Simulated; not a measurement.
System: rock-salt ScN. Method: r²SCANh (plane waves, PAW).

Settings: plane-wave cutoff 520 eV, 10×10×10 k mesh, Fermi–Dirac smearing 0.01 eV, scalar-relativistic PAW data made under PBE.

The volume scan:

| V (Å³/atom) | E − E_lowest (meV/atom) | P (GPa) |
|---|---|---|
| 10.770 | 20.82 | 12.35 |
| 11.054 | 4.93 | 5.76 |
| 11.188 | 1.31 | 2.91 |
| 11.337 | 0.00 | -0.05 |
| 11.620 | 4.70 | -5.17 |
| 11.904 | 17.92 | -9.67 |

Fit the third-order Birch–Murnaghan equation and give B0 and B′.

V0 = 11.335 Å³/atom, B0 = 218 GPa, B′ = 4.0 (fit to the energies at full precision).

Measured, for comparison: equilibrium volume per atom 11.40 Å³/atom (room temperature, not corrected to a static lattice; as tabulated in Ekuma et al. (2012), arXiv:1206.4277). Computed (rounded) less measured: equilibrium volume per atom -0.6 %. A static lattice is as a rule a little smaller and stiffer than an uncorrected measurement, which narrows the difference in the equilibrium volume per atom and would widen misses of the other sign.

Static lattice: no zero-point or thermal effects.
